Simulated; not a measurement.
# AlCCl (singlet): PBE, r2SCAN, PBE0, B3LYP, wB97M-V, B2PLYP, RPA-PBE over vertical spin and charge gaps, cc-pVTZ

Aim: run AlCCl (singlet) with these functionals over vertical spin and charge gaps, and hold them against the top wave-function level at the same points.

Method: cc-pVTZ, all electrons in the functionals, frozen cores in the correlation of double hybrids and RPA; program: unnamed code, Gaussian basis.

Plan: PBE, r2SCAN, PBE0, B3LYP, wB97M-V, B2PLYP, RPA-PBE, at charge 0, singlet; charge 0, triplet; charge 1, doublet.

6 further runs of the same task are left out: 2 for a known fault of the program, 4 set aside as unsound or not needed.

## 1. The geometry

The geometry is a PBE0/def2-TZVP stationary point (not a proven minimum).

3 atoms, charge 0, spin multiplicity 1.

Atoms are counted from 1 here; the program's logs count them from 0.

Bond lengths: C1–Al2 1.931 Å, Al2–Cl3 2.088 Å. Angles: C1–Al2–Cl3 180.0°.

Coordinates:

| atom | x (Å) | y (Å) | z (Å) |
| --- | --- | --- | --- |
| C1 | 0.0000 | 0.0000 | -1.9833 |
| Al2 | 0.0000 | 0.0000 | -0.0525 |
| Cl3 | 0.0000 | 0.0000 | 2.0358 |

No dispersion term is added; wB97M-V holds VV10 nonlocal correlation. B3LYP takes the VWN-RPA correlation.

The geometry shown and the zero of energy belong to the point charge 0, singlet. The yardstick, UCCSD(T), and other wave-function levels (R restricted, U unrestricted, valence and pair active spaces) come from earlier runs.

## 2. PBE, charge 0, singlet

Contents of in.yaml:

```yaml
crystal:
  periodic: [false, false, false]
  atoms:
    - {symbol: C, position_ang: [0.000000, 0.000000, -1.983300]}
    - {symbol: Al, position_ang: [0.000000, 0.000000, -0.052500]}
    - {symbol: Cl, position_ang: [0.000000, 0.000000, 2.035800]}
basis:
  gaussian: {orbitals: cc-pVTZ}
magnetization: {spin_polarized: true, initial_magnetization: 0}
hamiltonian: {xc: {name: PBE}}
output: {orbitals: {seedname: orbitals}}
```

The run is started by

```console
dft run in.yaml --threads 1 --pin off --events-out ev --progress --plain --max-ram 4096MiB --backend cpu
```

Log:

```text
Functional definition: PBE
  name "PBE"
  cite "Perdew, Burke & Ernzerhof, Phys. Rev. Lett. 77, 3865 (1996) doi:10.1103/PhysRevLett.77.3865"
  parent pbe
  parameter kappa = 0.804
  parameter beta = 0.06672455060314922
  exchange = pbe_x(kappa = kappa, mu = beta*pi^2/3)
  correlation = pbe_c(beta = beta)
710 factors; their error is unknown
mean field evaluation 1: about -20135.2107 eV, gradient 3.2e1 eV
mean field evaluation 2: about -20088.8731 eV, gradient 6.2e1 eV
mean field evaluation 4: about -20141.2532 eV, gradient 1.4e1 eV
mean field evaluation 8: about -20142.2883 eV, gradient 4.4e0 eV
mean field evaluation 16: about -20143.0716 eV, gradient 3.5e0 eV
mean field evaluation 32: about -20143.2545 eV, gradient 3.6e0 eV
mean field evaluation 64: about -20141.7106 eV, gradient 9.9e-4 eV
mean field evaluation 96: about -20142.3925 eV, gradient 2.6e-1 eV
mean field -20143.41159640 eV, -740.2567224731 hartree, gradient 3.1e-5 eV, S^2 1.005706; 9 other end points of the search recorded, 0 dependent functions left out
reference -20143.41163038 eV, -740.2567237217 hartree; 18, 18 occupied and 80, 80 virtual orbitals, 710 factors
Total energy: -20143.41163038 eV, -740.2567237217 hartree
```

Run time: 13 s. Hardware: 1 thread of AMD EPYC 7R13, shared host.

From the report: ⟨S²⟩ of the determinant 1.006 (pure singlet: 0.00). The determinant is far from a pure spin state, so its energy mixes those of several spin states (harmless only where they are near-degenerate, as at dissociation).

## 3. PBE, charge 0, triplet

Edit in.yaml of step 2 so:

```diff
@@ -8,3 +8,3 @@
   gaussian: {orbitals: cc-pVTZ}
-magnetization: {spin_polarized: true, initial_magnetization: 0}
+magnetization: {spin_polarized: true, initial_magnetization: 2}
 hamiltonian: {xc: {name: PBE}}
```

The run is started by

```console
dft run in.yaml --threads 2 --pin off --events-out ev --progress --plain --max-ram 24576MiB --backend cuda --devices 0, --max-vram 18GiB
```

Log:

```text
Functional definition: PBE
  name "PBE"
  cite "Perdew, Burke & Ernzerhof, Phys. Rev. Lett. 77, 3865 (1996) doi:10.1103/PhysRevLett.77.3865"
  parent pbe
  parameter kappa = 0.804
  parameter beta = 0.06672455060314922
  exchange = pbe_x(kappa = kappa, mu = beta*pi^2/3)
  correlation = pbe_c(beta = beta)
710 factors; their error is unknown
mean field evaluation 1: about -20136.8286 eV, gradient 3.2e1 eV
mean field evaluation 2: about -20076.9682 eV, gradient 6.7e1 eV
mean field evaluation 4: about -20142.8657 eV, gradient 1.2e1 eV
mean field evaluation 8: about -20143.7169 eV, gradient 1.2e-1 eV
mean field evaluation 16: about -20143.6989 eV, gradient 8.5e-5 eV
mean field -20143.69888148 eV, -740.2672800051 hartree, gradient 3.1e-5 eV, S^2 2.004207; 3 other end points of the search recorded, 0 dependent functions left out
reference -20143.69891672 eV, -740.2672813001 hartree; 19, 17 occupied and 79, 81 virtual orbitals, 710 factors
Total energy: -20143.69891672 eV, -740.2672813001 hartree
```

It took 7.5 s on 1 × H100 (card shared with other runs) with 2 threads of AMD EPYC 7R13, shared host; peak host memory 0.78 GiB.

From the report: ⟨S²⟩ of the determinant 2.004 (pure triplet: 2.00).

From charge 0, singlet: -0.287 eV.

## 4. PBE, charge 1, doublet

Edit in.yaml of step 3 so:

```diff
@@ -8,3 +8,4 @@
   gaussian: {orbitals: cc-pVTZ}
-magnetization: {spin_polarized: true, initial_magnetization: 2}
+total_charge: 1
+magnetization: {spin_polarized: true, initial_magnetization: 1}
 hamiltonian: {xc: {name: PBE}}
```

The command is unchanged.

Log, shortened:

```text
Functional definition: PBE
  name "PBE"
  cite "Perdew, Burke & Ernzerhof, Phys. Rev. Lett. 77, 3865 (1996) doi:10.1103/PhysRevLett.77.3865"
  parent pbe
[...]
710 factors; their error is unknown
[...]
mean field -20134.65211479 eV, -739.9348174610 hartree, gradient 2.2e-5 eV, S^2 1.398982; 11 other end points of the search recorded, 0 dependent functions left out
reference -20134.65215204 eV, -739.9348188302 hartree; 18, 17 occupied and 80, 81 virtual orbitals, 710 factors
Total energy: -20134.65215204 eV, -739.9348188302 hartree
```

Run time: 16 s. Hardware: 1 × H100 (card shared with other runs) with 2 threads of AMD EPYC 7R13, shared host; peak host memory 0.77 GiB.

From the report: ⟨S²⟩ of the determinant 1.399 (pure doublet: 0.75). The determinant is far from a pure spin state, so its energy mixes those of several spin states (harmless only where they are near-degenerate, as at dissociation).

From charge 0, singlet: +8.759 eV.

## 5. r2SCAN, charge 0, singlet

Edit in.yaml of step 4 so:

```diff
@@ -8,5 +8,3 @@
   gaussian: {orbitals: cc-pVTZ}
-total_charge: 1
-magnetization: {spin_polarized: true, initial_magnetization: 1}
-hamiltonian: {xc: {name: PBE}}
-output: {orbitals: {seedname: orbitals}}
+magnetization: {spin_polarized: true, initial_magnetization: 0}
+hamiltonian: {xc: {name: r2SCAN}}
```

The run is started by

```console
dft run in.yaml --threads 1 --pin off --events-out ev --progress --plain --max-ram 4096MiB --backend cpu
```

Log, shortened:

```text
Functional definition: r2SCAN
  name "r2SCAN"
  cite "Furness, Kaplan, Ning, Perdew & Sun, J. Phys. Chem. Lett. 11, 8208 (2020) doi:10.1021/acs.jpclett.0c02405"
  cite "Furness, Kaplan, Ning, Perdew & Sun, J. Phys. Chem. Lett. 11, 9248 (2020) doi:10.1021/acs.jpclett.0c03077"
  parent r2scan
[...]
710 factors; their error is unknown
[...]
mean field -20151.48013502 eV, -740.5532357982 hartree, gradient 2.6e-5 eV, S^2 1.011812; 5 other end points of the search recorded, 0 dependent functions left out
reference -20151.48014838 eV, -740.5532362893 hartree; 18, 18 occupied and 80, 80 virtual orbitals, 710 factors
Total energy: -20151.48014838 eV, -740.5532362893 hartree
```

Run time: 15 s. Hardware: 1 thread of AMD EPYC 7R13, shared host.

From the report: ⟨S²⟩ of the determinant 1.012 (pure singlet: 0.00). The determinant is far from a pure spin state, so its energy mixes those of several spin states (harmless only where they are near-degenerate, as at dissociation).

## 6. r2SCAN, charge 0, triplet

Edit in.yaml of step 5 so:

```diff
@@ -8,3 +8,3 @@
   gaussian: {orbitals: cc-pVTZ}
-magnetization: {spin_polarized: true, initial_magnetization: 0}
+magnetization: {spin_polarized: true, initial_magnetization: 2}
 hamiltonian: {xc: {name: r2SCAN}}
```

The run is started by

```console
dft run in.yaml --threads 2 --pin off --events-out ev --progress --plain --max-ram 24576MiB --backend cuda --devices 0, --max-vram 18GiB
```

Log:

```text
Functional definition: r2SCAN
  name "r2SCAN"
  cite "Furness, Kaplan, Ning, Perdew & Sun, J. Phys. Chem. Lett. 11, 8208 (2020) doi:10.1021/acs.jpclett.0c02405"
  cite "Furness, Kaplan, Ning, Perdew & Sun, J. Phys. Chem. Lett. 11, 9248 (2020) doi:10.1021/acs.jpclett.0c03077"
  parent r2scan
  parameter k0 = 0.174
  parameter k1 = 0.065
  parameter a1 = 4.9479
  exchange = r2scan_x(k0 = k0, k1 = k1, a1 = a1)
  correlation = r2scan_c
710 factors; their error is unknown
mean field evaluation 1: about -20146.3154 eV, gradient 2.8e1 eV
mean field evaluation 2: about -20109.3449 eV, gradient 5.7e1 eV
mean field evaluation 4: about -20151.5200 eV, gradient 6.4e0 eV
mean field evaluation 8: about -20151.7151 eV, gradient 4.7e-2 eV
mean field evaluation 16: about -20151.6967 eV, gradient 8.7e-4 eV
mean field -20151.69674834 eV, -740.5611961910 hartree, gradient 5.5e-5 eV, S^2 2.007173; 3 other end points of the search recorded, 0 dependent functions left out
reference -20151.69676181 eV, -740.5611966860 hartree; 19, 17 occupied and 79, 81 virtual orbitals, 710 factors
Total energy: -20151.69676181 eV, -740.5611966860 hartree
```

Wall time 4.9 s (1 × H100 (card shared with other runs) with 2 threads of AMD EPYC 7R13, shared host); peak host memory 0.79 GiB.

From the report: ⟨S²⟩ of the determinant 2.007 (pure triplet: 2.00).

From charge 0, singlet: -0.217 eV.

## 7. r2SCAN, charge 1, doublet

Edit in.yaml of step 6 so:

```diff
@@ -8,3 +8,5 @@
   gaussian: {orbitals: cc-pVTZ}
-magnetization: {spin_polarized: true, initial_magnetization: 2}
+total_charge: 1
+magnetization: {spin_polarized: true, initial_magnetization: 1}
 hamiltonian: {xc: {name: r2SCAN}}
+output: {forces: true}
```

Same command.

Log, shortened:

```text
Functional definition: r2SCAN
  name "r2SCAN"
  cite "Furness, Kaplan, Ning, Perdew & Sun, J. Phys. Chem. Lett. 11, 8208 (2020) doi:10.1021/acs.jpclett.0c02405"
  cite "Furness, Kaplan, Ning, Perdew & Sun, J. Phys. Chem. Lett. 11, 9248 (2020) doi:10.1021/acs.jpclett.0c03077"
  parent r2scan
[...]
710 factors; their error is unknown
[...]
mean field -20142.83668015 eV, -740.2355946903 hartree, gradient 4.4e-5 eV, S^2 1.532830; 13 other end points of the search recorded, 0 dependent functions left out
[...]
reference -20142.83669339 eV, -740.2355951769 hartree; 18, 17 occupied and 80, 81 virtual orbitals, 710 factors
WARN: the results are in doubt because the forces break the atoms' symmetry
Total energy: -20142.83669339 eV, -740.2355951769 hartree
Atom 0 at     0.000000     0.000000    -1.983300 Å, force    -0.030501     0.000000    -0.520923 eV/Å
Atom 1 at     0.000000     0.000000    -0.052500 Å, force     0.058707    -0.000000     1.923609 eV/Å
Atom 2 at     0.000000     0.000000     2.035800 Å, force    -0.028206     0.000000    -1.402686 eV/Å
Dipole moment:     0.007285     0.000000    -0.761662 e Å
In doubt: the forces break the atoms' symmetry
```

Run time: 22 s. Hardware: 1 × H100 (card shared with other runs) with 2 threads of AMD EPYC 7R13, shared host; peak host memory 0.8 GiB.

From the report: ⟨S²⟩ of the determinant 1.533 (pure doublet: 0.75). The determinant is far from a pure spin state, so its energy mixes those of several spin states (harmless only where they are near-degenerate, as at dissociation). The program marks this result as in doubt; its last lines say why.

From charge 0, singlet: +8.643 eV.

## 8. PBE0, charge 0, singlet

Edit in.yaml of step 7 so:

```diff
@@ -8,5 +8,4 @@
   gaussian: {orbitals: cc-pVTZ}
-total_charge: 1
-magnetization: {spin_polarized: true, initial_magnetization: 1}
-hamiltonian: {xc: {name: r2SCAN}}
-output: {forces: true}
+magnetization: {spin_polarized: true, initial_magnetization: 0}
+hamiltonian: {xc: {name: PBE0}}
+output: {orbitals: {seedname: orbitals}}
```

The run is started by

```console
dft run in.yaml --threads 1 --pin off --events-out ev --progress --plain --max-ram 4096MiB --backend cpu
```

Log, shortened:

```text
Functional definition: PBE0
  name "PBE0"
  cite "Adamo & Barone, J. Chem. Phys. 110, 6158 (1999) doi:10.1063/1.478522"
  cite "Perdew, Burke & Ernzerhof, Phys. Rev. Lett. 77, 3865 (1996) doi:10.1103/PhysRevLett.77.3865"
  parent pbe
[...]
757 factors; their error is unknown
[...]
mean field -20144.95153565 eV, -740.3133141965 hartree, gradient 1.6e-5 eV, S^2 1.006933; 7 other end points of the search recorded, 0 dependent functions left out
reference -20144.95156139 eV, -740.3133151424 hartree; 18, 18 occupied and 80, 80 virtual orbitals, 757 factors
Total energy: -20144.95156139 eV, -740.3133151424 hartree
```

It took 11 s on 1 thread of AMD EPYC 7R13, shared host.

From the report: ⟨S²⟩ of the determinant 1.007 (pure singlet: 0.00). The determinant is far from a pure spin state, so its energy mixes those of several spin states (harmless only where they are near-degenerate, as at dissociation).

## 9. PBE0, charge 0, triplet

Edit in.yaml of step 8 so:

```diff
@@ -8,3 +8,3 @@
   gaussian: {orbitals: cc-pVTZ}
-magnetization: {spin_polarized: true, initial_magnetization: 0}
+magnetization: {spin_polarized: true, initial_magnetization: 2}
 hamiltonian: {xc: {name: PBE0}}
```

The run is started by

```console
dft run in.yaml --threads 2 --pin off --events-out ev --progress --plain --max-ram 24576MiB --backend cuda --devices 0, --max-vram 18GiB
```

Log:

```text
Functional definition: PBE0
  name "PBE0"
  cite "Adamo & Barone, J. Chem. Phys. 110, 6158 (1999) doi:10.1063/1.478522"
  cite "Perdew, Burke & Ernzerhof, Phys. Rev. Lett. 77, 3865 (1996) doi:10.1103/PhysRevLett.77.3865"
  parent pbe
  parameter a = 0.25
  parameter kappa = 0.804
  parameter beta = 0.06672455060314922
  exchange = (1 - a)*pbe_x(kappa = kappa, mu = beta*pi^2/3) + a*exact_x
  correlation = pbe_c(beta = beta)
757 factors; their error is unknown
mean field evaluation 1: about -20141.6015 eV, gradient 2.3e1 eV
mean field evaluation 2: about -20124.8565 eV, gradient 4.6e1 eV
mean field evaluation 4: about -20145.1189 eV, gradient 3.2e0 eV
mean field evaluation 8: about -20145.2584 eV, gradient 1.7e-1 eV
mean field evaluation 16: about -20145.2584 eV, gradient 2.0e-4 eV
mean field -20145.25842975 eV, -740.3245923468 hartree, gradient 1.3e-5 eV, S^2 2.004961; 2 other end points of the search recorded, 0 dependent functions left out
reference -20145.25845665 eV, -740.3245933353 hartree; 19, 17 occupied and 79, 81 virtual orbitals, 757 factors
Total energy: -20145.25845665 eV, -740.3245933353 hartree
```

It took 6 s on 1 × H100 (card shared with other runs) with 2 threads of AMD EPYC 7R13, shared host; peak host memory 0.78 GiB.

From the report: ⟨S²⟩ of the determinant 2.005 (pure triplet: 2.00).

From charge 0, singlet: -0.307 eV.

## 10. PBE0, charge 1, doublet

Edit in.yaml of step 9 so:

```diff
@@ -8,4 +8,5 @@
   gaussian: {orbitals: cc-pVTZ}
-magnetization: {spin_polarized: true, initial_magnetization: 2}
+total_charge: 1
+magnetization: {spin_polarized: true, initial_magnetization: 1}
 hamiltonian: {xc: {name: PBE0}}
-output: {orbitals: {seedname: orbitals}}
+output: {forces: true, orbitals: {seedname: orbitals}}
```

Same command.

Log, shortened:

```text
Functional definition: PBE0
  name "PBE0"
  cite "Adamo & Barone, J. Chem. Phys. 110, 6158 (1999) doi:10.1063/1.478522"
  cite "Perdew, Burke & Ernzerhof, Phys. Rev. Lett. 77, 3865 (1996) doi:10.1103/PhysRevLett.77.3865"
  parent pbe
[...]
757 factors; their error is unknown
[...]
mean field -20136.34459494 eV, -739.9970149594 hartree, gradient 3.9e-5 eV, S^2 1.430796; 6 other end points of the search recorded, 0 dependent functions left out
[...]
reference -20136.34462270 eV, -739.9970159798 hartree; 18, 17 occupied and 80, 81 virtual orbitals, 757 factors
WARN: the results are in doubt because the forces break the atoms' symmetry
Total energy: -20136.34462270 eV, -739.9970159798 hartree
Atom 0 at     0.000000     0.000000    -1.983300 Å, force    -0.000000     0.017911    -0.765603 eV/Å
Atom 1 at     0.000000     0.000000    -0.052500 Å, force     0.000000    -0.034472     2.203734 eV/Å
Atom 2 at     0.000000     0.000000     2.035800 Å, force    -0.000000     0.016561    -1.438131 eV/Å
Dipole moment:    -0.000000    -0.005730    -0.759521 e Å
In doubt: the forces break the atoms' symmetry
```

Wall time 19 s (1 × H100 (card shared with other runs) with 2 threads of AMD EPYC 7R13, shared host); peak host memory 0.79 GiB.

From the report: ⟨S²⟩ of the determinant 1.431 (pure doublet: 0.75). The determinant is far from a pure spin state, so its energy mixes those of several spin states (harmless only where they are near-degenerate, as at dissociation). Mind the lines of doubt at the end of the log.

From charge 0, singlet: +8.607 eV.

## 11. B3LYP, charge 0, singlet

Contents of in.yaml:

```yaml
crystal:
  periodic: [false, false, false]
  atoms:
    - {symbol: C, position_ang: [0.000000, 0.000000, -1.983300]}
    - {symbol: Al, position_ang: [0.000000, 0.000000, -0.052500]}
    - {symbol: Cl, position_ang: [0.000000, 0.000000, 2.035800]}
basis:
  gaussian: {orbitals: cc-pVTZ}
magnetization: {spin_polarized: true, initial_magnetization: 0}
hamiltonian: {xc: {name: B3LYP}}
```

The run is started by

```console
dft run in.yaml --threads 1 --pin off --events-out ev --progress --plain --max-ram 4096MiB --backend cpu
```

Log, shortened:

```text
Functional definition: B3LYP
  name "B3LYP"
  cite "Stephens, Devlin, Chabalowski & Frisch, J. Phys. Chem. 98, 11623 (1994) doi:10.1021/j100096a001"
  cite "Becke, Phys. Rev. A 38, 3098 (1988) doi:10.1103/PhysRevA.38.3098"
  cite "Lee, Yang & Parr, Phys. Rev. B 37, 785 (1988) doi:10.1103/PhysRevB.37.785"
  cite "Vosko, Wilk & Nusair, Can. J. Phys. 58, 1200 (1980) doi:10.1139/p80-159"
[...]
737 factors; their error is unknown
[...]
mean field -20154.51790825 eV, -740.6648719054 hartree, gradient 1.9e-5 eV, S^2 1.004888; 7 other end points of the search recorded, 0 dependent functions left out
reference -20154.51811545 eV, -740.6648795196 hartree; 18, 18 occupied and 80, 80 virtual orbitals, 737 factors
Total energy: -20154.51811545 eV, -740.6648795196 hartree
```

It took 12 s on 1 thread of AMD EPYC 7R13, shared host.

From the report: ⟨S²⟩ of the determinant 1.005 (pure singlet: 0.00). The determinant is far from a pure spin state, so its energy mixes those of several spin states (harmless only where they are near-degenerate, as at dissociation).

## 12. B3LYP, charge 0, triplet

Edit in.yaml of step 11 so:

```diff
@@ -8,3 +8,3 @@
   gaussian: {orbitals: cc-pVTZ}
-magnetization: {spin_polarized: true, initial_magnetization: 0}
+magnetization: {spin_polarized: true, initial_magnetization: 2}
 hamiltonian: {xc: {name: B3LYP}}
```

The run is started by

```console
dft run in.yaml --threads 2 --pin off --events-out ev --progress --plain --max-ram 24576MiB --backend cuda --devices 0, --max-vram 18GiB
```

Log, shortened:

```text
Functional definition: B3LYP
  name "B3LYP"
  cite "Stephens, Devlin, Chabalowski & Frisch, J. Phys. Chem. 98, 11623 (1994) doi:10.1021/j100096a001"
  cite "Becke, Phys. Rev. A 38, 3098 (1988) doi:10.1103/PhysRevA.38.3098"
  cite "Lee, Yang & Parr, Phys. Rev. B 37, 785 (1988) doi:10.1103/PhysRevB.37.785"
  cite "Vosko, Wilk & Nusair, Can. J. Phys. 58, 1200 (1980) doi:10.1139/p80-159"
[...]
737 factors; their error is unknown
[...]
mean field -20154.78498426 eV, -740.6746867675 hartree, gradient 7.0e-6 eV, S^2 2.006091; 2 other end points of the search recorded, 0 dependent functions left out
reference -20154.78519296 eV, -740.6746944374 hartree; 19, 17 occupied and 79, 81 virtual orbitals, 737 factors
Total energy: -20154.78519296 eV, -740.6746944374 hartree
```

Wall time 5.5 s (1 × H100 (card shared with other runs) with 2 threads of AMD EPYC 7R13, shared host); peak host memory 0.78 GiB.

From the report: ⟨S²⟩ of the determinant 2.006 (pure triplet: 2.00).

From charge 0, singlet: -0.267 eV.

## 13. B3LYP, charge 1, doublet

Edit in.yaml of step 12 so:

```diff
@@ -8,3 +8,4 @@
   gaussian: {orbitals: cc-pVTZ}
-magnetization: {spin_polarized: true, initial_magnetization: 2}
+total_charge: 1
+magnetization: {spin_polarized: true, initial_magnetization: 1}
 hamiltonian: {xc: {name: B3LYP}}
```

Same command.

Log, shortened:

```text
Functional definition: B3LYP
  name "B3LYP"
  cite "Stephens, Devlin, Chabalowski & Frisch, J. Phys. Chem. 98, 11623 (1994) doi:10.1021/j100096a001"
  cite "Becke, Phys. Rev. A 38, 3098 (1988) doi:10.1103/PhysRevA.38.3098"
  cite "Lee, Yang & Parr, Phys. Rev. B 37, 785 (1988) doi:10.1103/PhysRevB.37.785"
  cite "Vosko, Wilk & Nusair, Can. J. Phys. 58, 1200 (1980) doi:10.1139/p80-159"
[...]
737 factors; their error is unknown
[...]
mean field -20145.84245550 eV, -740.3460548971 hartree, gradient 1.2e-5 eV, S^2 1.341812; 6 other end points of the search recorded, 0 dependent functions left out
reference -20145.84268237 eV, -740.3460632343 hartree; 18, 17 occupied and 80, 81 virtual orbitals, 737 factors
Total energy: -20145.84268237 eV, -740.3460632343 hartree
```

Wall time 15 s (1 × H100 (card shared with other runs) with 2 threads of AMD EPYC 7R13, shared host); peak host memory 0.78 GiB.

From the report: ⟨S²⟩ of the determinant 1.342 (pure doublet: 0.75). The determinant is far from a pure spin state, so its energy mixes those of several spin states (harmless only where they are near-degenerate, as at dissociation).

From charge 0, singlet: +8.675 eV.

[end of part 1 of 2]
